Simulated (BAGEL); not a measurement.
# SiO (SMILES O=[Si]) at HF/6-31G(d) (density fitting with qzvpp-jkfit, spherical functions)

What is the vertical ionisation energy of SiO at HF/6-31G* (density fitting with qzvpp-jkfit, spherical functions)? 

Program for the calculation: BAGEL 1.2.2.

6 further runs of the same task are left out: 2 that didn't finish, 4 set aside as unsound or not needed.

**Experimental background.**

The adiabatic ionisation energy of gaseous SiO is estimated as $11.59 \pm 0.01$ eV from 1+1 REMPI of a laser-ablated plume in a Paul trap, allowing for a lowering of the threshold by the trap field of at most about 17 meV [1]. An earlier photoelectron value, quoted in the same work, is $11.61 \pm 0.01$ eV [1]. The two agree within their uncertainties, though the photoelectron value is reported to disagree with an earlier fit to a Rydberg series [1].

The $A\,^1\Pi \leftarrow X\,^1\Sigma^+$ absorption of SiO in solid neon is a vibrational progression that starts at about 235 nm at 6 K [2] and extends to shorter wavelengths. A very weak progression from laser-vaporised $\mathrm{Mg_2SiO_4}$, also in neon, originates at 234 nm at 6.3 K [3]. In the gas, REMPI places the (5,0) band at 213.977 nm and the (6,0) band at 210.47 nm [1]. These are origins and single vibronic bands, not vertical excitation energies.

The Si–O stretching fundamental in solid neon lies at 1228 $\mathrm{cm^{-1}}$ at 6.3 K [3]; a second study, at 6.5 K, finds 1228.5 $\mathrm{cm^{-1}}$ in one experiment and 1228.0 $\mathrm{cm^{-1}}$ in the others [4]. Anharmonicity puts the harmonic wavenumber of the free molecule roughly 12 $\mathrm{cm^{-1}}$ above its fundamental.

Sources

[1] "IP determination and 1+1 REMPI spectrum of SiO at 210-220 nm with implications for SiO$^{+}$ ion trap loading" (2017, arXiv:1710.08905)
[2] "Formation of silicon oxide grains at low temperature" (2013, arXiv:1312.5517)
[3] "Cold condensation of dust in the ISM" (2015, arXiv:1502.00388)
[4] "Separate silicate and carbonaceous solids formed from mixed atomic and molecular species diffusing in neon ice" (2020, arXiv:2002.10728)

This is context; the session makes no direct comparison.

### Step 1. The system as given

SiO: 2 atoms, total charge 0, spin state singlet. As SMILES, `O=[Si]`. The shape is that of a PBE0-D4/def2-TZVP optimisation.

Bond lengths: O1–Si2 1.509 Å.

### Step 2. A single-point energy at HF/6-31G(d) (density fitting with qzvpp-jkfit, spherical functions)

The input, job.json:

```json
{ "bagel": [

{
  "title": "molecule",
  "basis": "6-31gs.json",
  "df_basis": "qzvpp-jkfit",
  "angstrom": true,
  "geometry": [
    { "atom": "O", "xyz": [      -0.640700,       0.231500,      -0.324000 ] },
    { "atom": "Si", "xyz": [       0.640700,      -0.231500,       0.324000 ] }
  ]
},

{
  "title": "hf"
},

{
  "title": "print",
  "file": "orbitals.molden",
  "orbitals": true
}

]}
```

The basis set 6-31G* is read from a file made from the Basis Set Exchange's data (not shown).

The run is started by

```bash
BAGEL_NUM_THREADS=1 BAGEL job.json > job.out
```

Standard output:

```text
* using 1 threads per process

  ===============================================================
  ===============================================================

  *** Geometry ***

  { "atom" : "O", "xyz" : [     -1.210748,      0.437472,     -0.612271 ] },
  { "atom" : "Si", "xyz" : [      1.210748,     -0.437472,      0.612271 ] },

  Number of auxiliary basis functions:      205

  Since a DF basis is specified, we compute 2- and 3-index integrals:
    o Being stored without compression. Storage requirement is 0.002 GB

  Number of basis functions:       32
  Number of electrons      :       22

    * METHOD: MOLECULE                             0.03

  *** RHF ***

  === Nuclear Repulsion ===
    39.2833323512

      * DIIS with orbital gradients will be used.

  === RHF iteration (6-31gs.json) ===
      0       -363.47913505          0.05635477           0.00
      1       -363.32076434          0.07980982           0.00
      2       -363.77488001          0.00291030           0.00
      3       -363.77645841          0.00072904           0.00
      4       -363.77656958          0.00016777           0.00
      5       -363.77657316          0.00002814           0.00
      6       -363.77657335          0.00000735           0.00
      7       -363.77657337          0.00000139           0.00
      8       -363.77657337          0.00000023           0.00
      9       -363.77657337          0.00000005           0.00
     10       -363.77657337          0.00000003           0.00
     11       -363.77657337          0.00000001           0.00
    * SCF iteration converged.

    * Permanent dipole moment:
           (   -1.120075,     0.404709,    -0.566418) a.u.

    * METHOD: HF                                   0.06

    * METHOD: PRINT                                0.00

  ===============================================================
```

Wall time 0.26 s (1 thread of Arm Neoverse V2, shared host).

### Step 3. The doublet cation at the same level

The input, input.json:

```json
{ "bagel" : [

{
  "title" : "molecule",
  "basis" : "6-31gs.json",
  "df_basis" : "qzvpp-jkfit",
  "angstrom" : true,
  "geometry" : [
    { "atom" : "O", "xyz" : [      -0.640700,       0.231500,      -0.324000 ] },
    { "atom" : "Si", "xyz" : [       0.640700,      -0.231500,       0.324000 ] }
  ]
},

{ "title" : "uhf", "charge" : 1, "nopen" : 1 },

{ "title" : "print", "file" : "orbitals.molden", "orbitals" : true }

]}
```

The basis set 6-31G* is read from a file made from the Basis Set Exchange's data (not shown).

The run is started by

```bash
BAGEL_NUM_THREADS=1 BAGEL input.json > input.out
```

Standard output:

```text
* using 1 threads per process

  ===============================================================
  ===============================================================

  *** Geometry ***

  { "atom" : "O", "xyz" : [     -1.210748,      0.437472,     -0.612271 ] },
  { "atom" : "Si", "xyz" : [      1.210748,     -0.437472,      0.612271 ] },

  Number of auxiliary basis functions:      205

  Since a DF basis is specified, we compute 2- and 3-index integrals:
    o Being stored without compression. Storage requirement is 0.002 GB

  Number of basis functions:       32
  Number of electrons      :       22

    * METHOD: MOLECULE                             0.04

  *** Open-shell HF ***

  === Nuclear Repulsion ===
    39.2833323512

      * DIIS with orbital gradients will be used.

  === UHF iteration (6-31gs.json) ===
      0       -363.07553551          0.10756077           0.01
      1       -362.75474809          0.18275179           0.01
      2       -362.74159427          0.16926645           0.01
      3       -363.37324258          0.00639746           0.01
      4       -363.37827400          0.00357105           0.01
      5       -363.38110734          0.00302396           0.01
      6       -363.38377660          0.00312393           0.01
      7       -363.38739424          0.00292289           0.01
      8       -363.39152286          0.00434527           0.01
      9       -363.39103029          0.00242256           0.01
     10       -363.39269927          0.00221413           0.01
     11       -363.39335204          0.00060179           0.01
     12       -363.39345634          0.00016460           0.01
     13       -363.39348367          0.00005179           0.01
     14       -363.39349888          0.00001433           0.01
     15       -363.39350226          0.00000657           0.01
     16       -363.39350238          0.00000240           0.01
     17       -363.39350242          0.00000172           0.01
     18       -363.39350241          0.00000065           0.01
     19       -363.39350242          0.00000021           0.01
     20       -363.39350242          0.00000004           0.01
     21       -363.39350242          0.00000001           0.01
     22       -363.39350242          0.00000000           0.01
    * SCF iteration converged.

    * S^2 (UHF) is 0.7949

    * Permanent dipole moment:
           (   -1.182908,     0.427413,    -0.598193) a.u.

    * METHOD: UHF                                  0.18

    * METHOD: PRINT                                0.00

  ===============================================================
```

Run time: 0.39 s. Hardware: 1 thread of Arm Neoverse V2, shared host.

### Step 4. What came out

Level: HF/6-31G* (density fitting with qzvpp-jkfit, spherical functions).

| quantity | value |
| --- | --- |
| singlet SiO: total energy | -363.77657 Eh |
| singlet SiO: dipole moment | 3.35 D |
| singlet SiO: HOMO energy | -11.77 eV |
| singlet SiO: LUMO energy | 1.46 eV |
| singlet SiO: HOMO–LUMO gap | 13.23 eV |
| doublet cation: total energy | -363.39350 Eh |
| doublet cation: ⟨S²⟩ | 0.795 |
| vertical ionisation energy (to the doublet cation) | 10.424 eV |

What this shows: The vertical ionisation energy comes to 10.42 eV (1006 kJ/mol). −ε(HOMO) before ionisation, 11.77 eV, is 1.35 eV above this ionisation energy.
